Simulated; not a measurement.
Rock-salt RbI was calculated with r²SCANh (plane waves, PAW).

Run with plane-wave cutoff 520 eV, 6×6×6 k mesh, Fermi–Dirac smearing 0.01 eV, scalar-relativistic PAW data made under PBE.

Pressure at four volumes; x = ln(V/50.524 Å³). One pressure is withheld.

| V (Å³/atom) | x | P (GPa) |
|---|---|---|
| 47.998 | -0.0513 | 0.642 |
| 50.524 | 0.0000 | -0.005 |
| 51.787 | 0.0247 | -0.261 |
| 53.050 | 0.0488 | ? |

**Question.** Pass a parabola P(x) through the three rows shown, estimate the bulk modulus and its pressure derivative near zero pressure, and predict the withheld pressure.

**Answer.** Slopes between the rows: (-0.005 − (0.642))/(0.0000 − (-0.0513)) = -12.61 and (-0.261 − (-0.005))/(0.0247 − (0.0000)) = -10.36 GPa. Their difference over the span 0.0760 is c = 2.25/0.0760 = 29.6 GPa, so P(x) = 0.642 + (-12.61)(x − (-0.0513)) + 29.6 (x − (-0.0513))(x − (0.0000)). At the middle row B = −dP/dx = −[-12.61 + 29.6 × 0.0513] = 11.1 GPa, and B′ = dB/dP = 2c/B = 5.3. At x = 0.0488 the parabola gives -0.476 GPa; the run gives -0.481 GPa. The Birch–Murnaghan fit to the energies at all volumes has B0 = 11.1 GPa and B′ = 5.1.

Measured, for comparison: bulk modulus 13.1 GPa (4 K, zero-point motion not removed; as tabulated in Doll and Stoll (1998), arXiv:cond-mat/9801031). Computed (rounded) less measured: bulk modulus -15 %.

Spin–orbit coupling is not included.
